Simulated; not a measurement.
Question: CsBr (CsCl type, Pm-3m) is relaxed with PBE (plane waves, PAW). What lattice parameters of the conventional cell result?

Answer: a = 4.389 Å.

Question: Is it a metal or does it have a gap at this level?

Answer: A gap of 4.25 eV.

Measured, for comparison: gap (eV) 7.30 [temperature not stated; as given in arXiv:cond-mat/9809176] against 4.25 (no spin–orbit coupling). The calculation is for a static lattice.

The cell was relaxed with PBE under the symmetry of its start. Spin–orbit coupling is left out wherever it is not named.

Potentials: the later of the program's two PAW sets.
